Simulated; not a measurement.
# BH₄ (doublet): wave-function methods side by side at distance B1–H4 along a hydrogen transfer = 1.485 Å, cc-pVDZ, part 2 of 2

Gaussian basis; cc-pVDZ, core rule «outside noble gas», up to 1 orbitals frozen.

## Step 13: CASSCF and MRCISD+Q, 7 electrons in 8 orbitals

File in.yaml:

```yaml
crystal:
  periodic: [false, false, false]
  atoms:
    - {symbol: B, position_ang: [-0.186104, 0.000000, 0.000000]}
    - {symbol: H, position_ang: [-0.782837, 1.033571, 0.000000]}
    - {symbol: H, position_ang: [-0.782837, -1.033571, 0.000000]}
    - {symbol: H, position_ang: [1.298896, 0.000000, 0.000000]}
    - {symbol: H, position_ang: [2.262896, 0.000000, 0.000000]}
basis:
  gaussian: {orbitals: cc-pVDZ}
magnetization: {spin_polarized: false, initial_magnetization: 1}
correlation: {method: fic_mrcisd_q, electrons: outside_noble_gas, active_space: {window: {electrons: 7, orbitals: 8}, shells: [{species: B, l: s, shell: 2}, {species: B, l: p, shell: 2}, {species: H, l: s, shell: 1}]}}
```

Command:

```
$ dft run in.yaml --threads 1 --pin off --events-out ev --progress --plain --max-ram 2816MiB --backend cpu
```

The log of the run, shortened:

```text
Functional definition: HF
  name "HF"
  cite "Fock, Z. Phys. 61, 126 (1930) doi:10.1007/BF01340294"
  parent pbe
[...]
601 factors; integrals over basis functions are off by at most 2.2e-7 eV
[...]
mean field -730.47618231 eV, -26.8445045655 hartree, gradient 2.1e-6 eV, S^2 0.750000; 0 other end points of the search recorded, 0 dependent functions left out
reference -730.47618231 eV, -26.8445045655 hartree; 5, 4 occupied and 29, 30 virtual orbitals, 601 factors
state -732.15652771 eV, -26.9062561199 hartree
contracted CI cycle   1: correlation 0.00000000 eV, 0.0000000000 hartree, residual 1.17e1 eV
contracted CI cycle   2: correlation -1.98207001 eV, -0.0728397296 hartree, residual 2.57e0 eV
contracted CI cycle   3: correlation -2.07525177 eV, -0.0762640959 hartree, residual 5.41e-1 eV
contracted CI cycle   4: correlation -2.07939559 eV, -0.0764163785 hartree, residual 1.25e-1 eV
contracted CI cycle   5: correlation -2.07960601 eV, -0.0764241114 hartree, residual 2.83e-2 eV
contracted CI cycle   6: correlation -2.07961647 eV, -0.0764244958 hartree, residual 6.38e-3 eV
contracted CI cycle   7: correlation -2.07961700 eV, -0.0764245153 hartree, residual 1.43e-3 eV
contracted CI cycle   8: correlation -2.07961703 eV, -0.0764245163 hartree, residual 3.46e-4 eV
state -732.15652771 eV, -26.9062561199 hartree; corrected -734.31425211 eV, -26.9855510288 hartree
Total energy: -734.31425211 eV, -26.9855510288 hartree
Checks for a lower state left out: starts, orbital_swaps
```

Run time: 2.6 s. Hardware: 1 thread of AMD EPYC 7R13, shared host; peak memory 0.26 GiB.

From the report: 990 determinants; active occupations 1.98, 1.98, 1.97, 1.00, 0.03, 0.02, 0.02, 0.01.

## Step 14: CASSCF and NEVPT2, 7 electrons in 8 orbitals

in.yaml, as its differences from that of step 13:

```diff
@@ -11,2 +11,2 @@
 magnetization: {spin_polarized: false, initial_magnetization: 1}
-correlation: {method: fic_mrcisd_q, electrons: outside_noble_gas, active_space: {window: {electrons: 7, orbitals: 8}, shells: [{species: B, l: s, shell: 2}, {species: B, l: p, shell: 2}, {species: H, l: s, shell: 1}]}}
+correlation: {method: sc_nevpt2, electrons: outside_noble_gas, active_space: {window: {electrons: 7, orbitals: 8}, shells: [{species: B, l: s, shell: 2}, {species: B, l: p, shell: 2}, {species: H, l: s, shell: 1}]}}
```

Same command.

The log of the run:

```text
Functional definition: HF
  name "HF"
  cite "Fock, Z. Phys. 61, 126 (1930) doi:10.1007/BF01340294"
  parent pbe
  exchange = exact_x
  correlation = 0
601 factors; integrals over basis functions are off by at most 2.2e-7 eV
mean field evaluation 1: about -729.8404 eV, gradient 9.4e0 eV
mean field evaluation 2: about -729.8401 eV, gradient 9.4e0 eV
mean field evaluation 4: about -730.4683 eV, gradient 6.8e-1 eV
mean field evaluation 8: about -730.4762 eV, gradient 7.2e-3 eV
mean field -730.47618231 eV, -26.8445045655 hartree, gradient 2.1e-6 eV, S^2 0.750000; 0 other end points of the search recorded, 0 dependent functions left out
reference -730.47618231 eV, -26.8445045655 hartree; 5, 4 occupied and 29, 30 virtual orbitals, 601 factors
state -732.15652771 eV, -26.9062561199 hartree
state -732.15652771 eV, -26.9062561199 hartree; corrected -733.70884606 eV, -26.9633027670 hartree
Total energy: -733.70884606 eV, -26.9633027670 hartree
Checks for a lower state left out: starts, orbital_swaps
```

Run time: 1.7 s. Hardware: 1 thread of AMD EPYC 7R13, shared host.

From the report: 990 determinants; active occupations 1.98, 1.98, 1.97, 1.00, 0.03, 0.02, 0.02, 0.01.

## Step 15: Full CI

in.yaml, as its differences from that of step 14:

```diff
@@ -11,2 +11,2 @@
 magnetization: {spin_polarized: false, initial_magnetization: 1}
-correlation: {method: sc_nevpt2, electrons: outside_noble_gas, active_space: {window: {electrons: 7, orbitals: 8}, shells: [{species: B, l: s, shell: 2}, {species: B, l: p, shell: 2}, {species: H, l: s, shell: 1}]}}
+correlation: {method: fci, electrons: outside_noble_gas}
```

Command:

```
$ dft run in.yaml --threads 2 --pin off --events-out ev --progress --plain --max-ram 16896MiB --backend cuda --devices 0, --max-vram 18GiB
```

The log of the run:

```text
Functional definition: HF
  name "HF"
  cite "Fock, Z. Phys. 61, 126 (1930) doi:10.1007/BF01340294"
  parent pbe
  exchange = exact_x
  correlation = 0
601 factors; integrals over basis functions are off by at most 2.2e-7 eV
mean field evaluation 1: about -729.8404 eV, gradient 9.4e0 eV
mean field evaluation 2: about -729.8401 eV, gradient 9.4e0 eV
mean field evaluation 4: about -730.4684 eV, gradient 6.8e-1 eV
mean field evaluation 8: about -730.4762 eV, gradient 7.2e-3 eV
mean field -730.47618231 eV, -26.8445045655 hartree, gradient 2.1e-6 eV, S^2 0.750000; 0 other end points of the search recorded, 0 dependent functions left out
mean field evaluation 16: about -730.7224 eV, gradient 4.7e-1 eV
1 core orbitals not correlated: weight in the atoms' cores, before any rotation towards them, 1.000 or more for the frozen orbitals, at most 0.000 for the correlated occupied ones
reference -730.47618231 eV, -26.8445045655 hartree; 4, 3 occupied and 29, 30 virtual orbitals, 601 factors
state -734.32330160 eV, -26.9858835916 hartree
Total energy: -734.32330160 eV, -26.9858835916 hartree
```

It took 12 s on 1 × H100 (card shared with other runs) with 2 threads of AMD EPYC 7R13, shared host; peak host memory 0.89 GiB.

From the report: 55,991,320 determinants, symmetry A1.

## Step 16: How many determinants matter

Natural occupations of the FCI state about the gap (report; correlated orbitals 1 to 10): 1.960, 1.956, 1.950, 0.992, 0.030, 0.019, 0.018, 0.017, 0.009, 0.009. The count of effectively unpaired electrons, Σ n²(2 − n)², is 1.03; a single determinant of this spin has 1.

## Step 17: The ladder

The yardstick is full CI for this spin, exact in this basis with these frozen cores. Rows without a time come out of other runs: HF, MP2 and CCSD of CCSD(T), CCSDT of CCSDT(Q), CASSCF and MRCISD of the multireference runs.

Differences are taken before rounding.

| method | energy from the lowest RHF (meV) | from FCI (meV) | time |
| --- | --- | --- | --- |
| RHF | 0.0 | +3847.1 |  |
| UHF | -251.4 | +3595.7 |  |
| RMP2 | -3006.7 | +840.5 |  |
| UMP2 | -2976.6 | +870.6 |  |
| CISD | -3622.0 | +225.1 | 0.85 s |
| RCCSD | -3770.0 | +77.1 |  |
| UCCSD | -3774.3 | +72.9 |  |
| RCCSD(T) | -3830.5 | +16.6 | 0.94 s |
| UCCSD(T) | -3830.0 | +17.1 | 0.74 s |
| BCCD(T) | -3830.1 | +17.0 | 0.79 s |
| RCCSDT | -3845.1 | +2.0 |  |
| UCCSDT | -3845.3 | +1.8 |  |
| RCCSDT(Q) | -3846.7 | +0.4 | 4.4 s |
| UCCSDT(Q) | -3846.8 | +0.3 | 4.3 s |
| RCCSDTQ | -3847.0 | +0.1 | 8.5 s (GPU) |
| UCCSDTQ | -3847.1 | 0.0 | 9 s (GPU) |
| CASSCF pair | -698.7 | +3148.4 |  |
| NEVPT2 pair | -3074.7 | +772.5 | 0.27 s |
| MRCISD pair | -3684.5 | +162.7 |  |
| MRCISD+Q pair | -3852.6 | -5.5 | 0.7 s |
| CASSCF valence | -1680.3 | +2166.8 |  |
| NEVPT2 valence | -3232.7 | +614.5 | 1.7 s |
| MRCISD valence | -3760.0 | +87.2 |  |
| MRCISD+Q valence | -3838.1 | +9.0 | 2.6 s |
| FCI | -3847.1 | 0 | 12 s (GPU) |

Some runs used a GPU and others CPU threads alone; cost is compared among the CPU runs only.

Among the levels timed on like hardware, those that no quicker one beats, quickest first: NEVPT2 pair (0.27 s, +772.5 meV); MRCISD+Q pair (0.7 s, -5.5 meV); UCCSDT(Q) (4.3 s, +0.3 meV).

## Step 18: Summary of results

What follows sums up all 2 parts.

| quantity | value |
| --- | --- |
| FCI below the RHF energy | -3.8471 eV |
| RMP2 from FCI | +840.5 meV |
| UMP2 from FCI | +870.6 meV |
| RCCSD from FCI | +77.1 meV |
| RCCSD(T) from FCI | +16.6 meV |
| UCCSD(T) from FCI | +17.1 meV |
| RCCSDT(Q) from FCI | +0.4 meV |
| UCCSDT(Q) from FCI | +0.3 meV |
| NEVPT2 pair from FCI | +772.5 meV |
| MRCISD+Q pair from FCI | -5.5 meV |
| NEVPT2 valence from FCI | +614.5 meV |
| levels within 1 kcal/mol (43 meV) | RCCSD(T), UCCSD(T), BCCD(T), RCCSDT, UCCSDT, RCCSDT(Q), UCCSDT(Q), RCCSDTQ, UCCSDTQ, MRCISD+Q pair, MRCISD+Q valence |
| T1 diagnostic | 0.022 |
| effectively unpaired electrons | 1.03 |

In words: RCCSD(T) misses by +16.6 meV, 0.4 % of the correlation energy. MRCISD+Q pair falls below full CI: the +Q correction isn't variational, and the cores differ from full CI's. One determinant dominates. Of the multireference levels listed MRCISD+Q pair comes nearest in total energy (-5.5 meV), which doesn't show that its space is the better one. These misses are within one basis, not against nature; the frozen cores of restricted and unrestricted runs differ, which can shift their rows.

UCCSDT(Q) reaches 0.3 meV from the reference in 4.3 s; the quickest level in the cost chart, NEVPT2 pair, takes 0.27 s and misses by 772.5 meV.
